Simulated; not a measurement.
Results of r²SCAN0 (PAW) for antifluorite Mg2Ge.

Run with plane-wave cutoff 520 eV, 8×8×8 k mesh, Fermi–Dirac smearing 0.01 eV, scalar-relativistic PAW data made under PBE.

The cell has the measured lattice: a = 6.385 Å, b = 6.385 Å, c = 6.385 Å, α = 90.00°, β = 90.00°, γ = 90.00°.

**Question.** Give the computed band gap and smallest direct gap on the k points sampled.

**Answer.** 
- band gap: 1.27 eV (on the SCF k mesh) (indirect)
- smallest direct gap on the k points sampled: 2.54 eV

Measured, for comparison: band gap 0.74 eV (temperature not stated, no zero-point or thermal correction, indirect, Γ–X; as tabulated in Ryu et al. (2019), arXiv:1905.06140).

Note: cell and atoms aren't relaxed at this level (pressure -0.9 GPa).

Spin–orbit coupling is not included.

The computed numbers hold no vibrational or temperature effects.

Cost on a shared machine: very roughly 5 core-minutes.
